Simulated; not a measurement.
Relaxed-ion elastic tensor of SnTe (rock salt, Fm-3m) in GPa (Voigt order), plane-wave PAW PBEsol; density 6.58 g/cm³, 31.08 Å³ per atom.

```
 136   2.6   2.6   0.0   0.0   0.0
 2.6   136   2.6   0.0   0.0   0.0
 2.6   2.6   136   0.0   0.0   0.0
 0.0   0.0   0.0  15.7   0.0   0.0
 0.0   0.0   0.0   0.0  15.7   0.0
 0.0   0.0   0.0   0.0   0.0  15.7
```

Q: Is the crystal mechanically stable?

A: Yes: the smallest eigenvalue of C is 15.7 GPa.

Q: Work out the Voigt, Reuss and Hill averages.

A: K_V = 46.9, K_R = 46.9, K_H = 46.9; G_V = 36.1, G_R = 22.7, G_H = 29.4 GPa.

Q: Give Young's modulus, Poisson's ratio, Pugh's ratio and the universal anisotropy index.

A: E = 9KG/(3K + G) = 72.9 GPa; ν = 0.24; K/G = 1.60 (brittle by the Pugh limit of 1.75); A_U = 5G_V/G_R + K_V/K_R − 6 = 2.95.

Q: Estimate the sound speeds and the Debye temperature.

A: v_l = √((K + 4G/3)/ρ) = 3620 m/s, v_t = √(G/ρ) = 2110 m/s, mean 2340 m/s; Θ = (h/k)(3n/4πV)^(1/3) v_m = 222 K.

Q: Give the Zener ratio and Young's modulus along [100], [110] and [111].

A: A = 2C44/(C11 − C12) = 0.24; 1/E = S11 − 2(S11 − S12 − S44/2)Γ with Γ = 0, 1/4, 1/3 gives 136, 51.3, 42.5 GPa.

Symmetry was held in the PBEsol relaxation. The measured gap is 0.30 eV (bulk gap, ARPES or transport; rounded; 0 K or low temperature; 4 K; as given in Yoichi Ando, Journal of the Physical Society of Japan (2013), arXiv:1304.5693), which this level misses. As this level gives no gap, shear constants depend on the k-mesh and smearing (Fermi–Dirac, 0.1 eV here). Scalar-relativistic: spin–orbit coupling is off unless named, which matters more the heavier the elements.

Potentials: the later of the program's two PAW sets.
